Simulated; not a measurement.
System: fluorite CeO2. Method: dielectric-dependent PBE hybrid (PAW).

Numerical settings: plane-wave cutoff 460 eV, 8×8×8 k mesh, Fermi–Dirac smearing 0.01 eV, no spin polarisation, exact-exchange fraction 0.129 as found, scalar-relativistic PAW data made under PBE.

The cell has the measured lattice: a = b = c = 5.410 Å, α = β = γ = 90.00°.

Problem. Give the computed band gap, smallest direct gap on the k points sampled and Γ–Γ gap.

Solution. 
- band gap: 3.15 eV
- smallest direct gap on the k points sampled: 3.28 eV
- Γ–Γ gap: 4.22 eV

Measured, for comparison: band gap 3 eV (temperature not stated, no zero-point or thermal correction, O 2p to Ce 4f, our sources range from 3.00 to 3.20; as tabulated in Tran et al. (2019), arXiv:1908.01820).

Note: cell and atoms aren't relaxed at this level (pressure 1.7 GPa).

Spin–orbit coupling is not included.

Static lattice: no zero-point or thermal effects.

It cost around 3 core-minutes (rough) of CPU time.

The program is an electronic-structure code.
